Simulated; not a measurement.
# AlPNH (triplet): relaxing a cheap start

Where does this start of AlPNH (triplet) end when it is relaxed?

Computed with an electronic-structure code, Gaussian basis. Level: UKS PBE0/def2-TZVP.

## Step 1: The starting structure

4 atoms, charge 0, spin multiplicity 3.

Atoms are counted from 1 here; the program's logs count them from 0.

Bond lengths: Al1–N2 1.770 Å, Al1–H4 1.593 Å, N2–P3 1.565 Å. Angles: N2–Al1–H4 154.5°, Al1–N2–P3 151.1°.

The start was built by rule and, where that kept it together, relaxed with GFN2-xTB. Sticks and bond lists go by distance. 

## Step 2: The run

in.yaml

```yaml
crystal:
  periodic: [false, false, false]
  atoms:
    - {symbol: Al, position_ang: [-1.668016, 0.216197, -0.000500]}
    - {symbol: N, position_ang: [0.099362, 0.317876, 0.003759]}
    - {symbol: P, position_ang: [1.510352, -0.358736, -0.001385]}
    - {symbol: H, position_ang: [-3.142395, 0.819178, 0.003702]}
basis:
  gaussian: {orbitals: def2-TZVP}
magnetization: {spin_polarized: true, initial_magnetization: 2}
hamiltonian: {xc: pbe0}
relax: {f_tol: 0.004, max_steps: 80}
```

Command:

```
> dft run in.yaml --threads 1 --pin off --events-out ev --progress --plain --max-ram 2176MiB
```

The program printed, shortened:

```text
Functional definition: PBE0
  name "PBE0"
  cite "Adamo & Barone, J. Chem. Phys. 110, 6158 (1999) doi:10.1063/1.478522"
  cite "Perdew, Burke & Ernzerhof, Phys. Rev. Lett. 77, 3865 (1996) doi:10.1103/PhysRevLett.77.3865"
  parent pbe
[...]
760 factors; their error is unknown
[...]
mean field -17382.53824335 eV, -638.7964981356 hartree, gradient 1.8e-5 eV, S^2 2.035532; 3 other end points of the search recorded, 0 dependent functions left out
[...]
reference -17382.53827258 eV, -638.7964992095 hartree; 19, 17 occupied and 92, 94 virtual orbitals, 760 factors
relax step   1: F+E_penalty+E_count = -17382.53824335 eV  Δ(F+E_penalty+E_count) = +0.000e0 eV  max|allowed force component| = 7.321e-1 eV/Å  Δτ_max = 0.0000 Å  (72 SCF iters, accepted)
[...]
relax step   3: F+E_penalty+E_count = -17382.83792153 eV  Δ(F+E_penalty+E_count) = -9.586e-2 eV  max|allowed force component| = 1.491e0 eV/Å  Δτ_max = 0.1920 Å  (65 SCF iters, accepted)
[...]
relax step   5: F+E_penalty+E_count = -17382.91344023 eV  Δ(F+E_penalty+E_count) = -4.408e-2 eV  max|allowed force component| = 2.519e-1 eV/Å  Δτ_max = 0.1641 Å  (63 SCF iters, accepted)
[...]
relax step   7: F+E_penalty+E_count = -17382.92815904 eV  Δ(F+E_penalty+E_count) = -3.289e-3 eV  max|allowed force component| = 7.937e-2 eV/Å  Δτ_max = 0.0272 Å  (45 SCF iters, accepted)
[...]
relax step   8: F+E_penalty+E_count = -17382.92846730 eV  Δ(F+E_penalty+E_count) = -3.083e-4 eV  max|allowed force component| = 5.956e-3 eV/Å  Δτ_max = 0.0134 Å  (59 SCF iters, accepted)
[...]
relax step   9: F+E_penalty+E_count = -17382.92847097 eV  Δ(F+E_penalty+E_count) = -3.667e-6 eV  max|allowed force component| = 1.946e-3 eV/Å  Δτ_max = 0.0012 Å  (36 SCF iters, accepted)
760 factors; their error is unknown
[...]
mean field -17382.92847097 eV, -638.8108387361 hartree, gradient 2.4e-5 eV, S^2 2.016941; 2 other end points of the search recorded, 0 dependent functions left out
[...]
reference -17382.92849935 eV, -638.8108397789 hartree; 19, 17 occupied and 92, 94 virtual orbitals, 760 factors
Total energy: -17382.92849935 eV, -638.8108397789 hartree
Atom 0 at    -1.829791    -0.181002    -0.005262 Å, force     0.000020    -0.000696    -0.000008 eV/Å
Atom 1 at    -0.072861     0.039928     0.000323 Å, force     0.001946    -0.000118     0.000002 eV/Å
Atom 2 at     1.457223     0.018543     0.002774 Å, force    -0.001613     0.000146    -0.000001 eV/Å
Atom 3 at    -2.755268     1.117046     0.007741 Å, force    -0.000353     0.000668     0.000007 eV/Å
Dipole moment:    -0.008152    -0.097856    -0.001117 e Å
```

Run time: 32 s. Hardware: 1 thread of Intel Xeon 6975P-C, shared host; peak memory 0.25 GiB.

Energy and force along the way:

```tsv
step	energy from step 1 (eV)	largest force component (eV/Å)
1	0.0000	0.7321
2	-0.2038	0.9238
3	-0.2997	1.4912
4	-0.3311	1.1607
5	-0.3752	0.2519
6	-0.3866	0.2113
7	-0.3899	0.0794
8	-0.3902	0.0060
9	-0.3902	0.0019
```

Bond lengths before and after, largest changes first:

```tsv
bond	before (Å)	after (Å)	change (Å)
N2–P3	1.565	1.530	-0.035
Al1–H4	1.593	1.594	+0.001
Al1–N2	1.770	1.771	+0.000
```

Mulliken charges at the end point, from the report:

```tsv
atom	value (e)
Al1	0.22
N2	-0.29
P3	0.14
H4	-0.07
```

At the end: Bond lengths: Al1–N2 1.771 Å, Al1–H4 1.594 Å, N2–P3 1.530 Å. Angles: N2–Al1–H4 118.3°, Al1–N2–P3 172.0°.

## Step 3: Results

| quantity | value |
| --- | --- |
| steps | 9 |
| energy gained | 0.390 eV |
| shift from the start (rms) | 0.411 Å |
| total energy | -17382.9285 eV |
| dipole moment | 0.47 D |
| ⟨S²⟩ | 2.017 |

In words: The bonds of the start are those of the end. N2–P3 went from 1.565 to 1.530 Å. No vibrations were run, so this is a stationary point, not a proven minimum, and this spin need not be the ground state's.
